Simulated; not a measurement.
With r²SCAN+D4 (plane waves, PAW), K in the bcc (W type) structure (Im-3m) relaxes to a = 5.324 Å.

Electronic character: metallic (no gap).

Measured, for comparison: a (Å) 5.212 [static lattice; 0 K; as given in Gábor I. Csonka, John P. Perdew, Adrienn Ruzsinszky et al., Physical Review B (2009), arXiv:0903.4037] against 5.324. The calculation is for a static lattice.

The r²SCAN+D4 relaxation kept the symmetry of its start. The pairwise dispersion correction was not fitted to metals.

Potentials: the earlier of the program's two PAW sets. The files were generated under PBE; for other functionals the program regenerates the frozen cores, and for LDA and PBEsol the local potential too.
